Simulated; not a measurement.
Species: CHO (charge 0, doublet). SMILES: [CH]=O
Coordinates optimised at B3LYP-D3(BJ)/def2-TZVP:
```xyz
3

C      0.0497     0.5837    -0.0011
O      0.0741    -0.5878    -0.0009
H     -0.8911     1.2003     0.0145
```
Charge 0, spin multiplicity 2.

Wanted: enthalpy of formation at 298 K, in kcal/mol. Set-up: no dispersion term unless named; UHF or UKS for open shells; non-relativistic; six Cartesian d functions in 6-31G* and its kin unless marked 5d; spin-orbit terms left out. First-principles rows: single points at B3LYP-D3(BJ) geometries, with unscaled harmonic terms from B3LYP/6-31G* at its own minima, enthalpies of formation by atomisation with measured atoms.

| species | coefficient | E at B3LYP/6-31G*, Eh | E at B3LYP/def2-TZVPD, Eh | H(298 K) - E, kcal/mol |
|---|---|---|---|---|
| [CH]=O (CHO) | +1 | -113.84993 | -113.90485 | 10.59 |
| C atom | -1 | -37.84628 | -37.85953 | - |
| H atom | -1 | -0.50027 | -0.50215 | - |
| O atom | -1 | -75.06062 | -75.09698 | - |

The atoms take no thermal term, since their enthalpies of formation at 0 K are used: the result is the sum of coefficient times E, plus the molecule's thermal term, plus number times (enthalpy of formation minus H(298) - H(0)) over the atoms. Measured values of the atoms (G2/97 table in ASE), kcal/mol:

| atom | number | enthalpy of formation of the gas at 0 K | H(298) - H(0) of the element's standard state |
|---|---|---|---|
| C | 1 | 169.98 | 0.25 |
| H | 1 | 51.63 | 1.01 |
| O | 1 | 58.99 | 1.04 |

Measured values: G2/97 table in ASE (Curtiss et al.); they hold spin-orbit and core effects, anharmonicity.  Value to compare with, the measured value: 10.0 kcal/mol. 1 Eh = 627.5095 kcal/mol.

### Question
Work the quantity out at each level, and compare with the measured value.

### Answer

- B3LYP/6-31G*: the sum of coefficient times E is -0.44276 Eh, or -277.84 kcal/mol; the thermal terms add 10.59; the atoms' measured terms add 278.30. Result: 11.1 kcal/mol. Its error against the measured value is 1.1 kcal/mol.
- B3LYP/def2-TZVPD: the sum of coefficient times E is -0.44619 Eh, or -279.99 kcal/mol; the thermal terms add 10.59; the atoms' measured terms add 278.30. Result: 8.9 kcal/mol. Its error against the measured value is -1.1 kcal/mol.
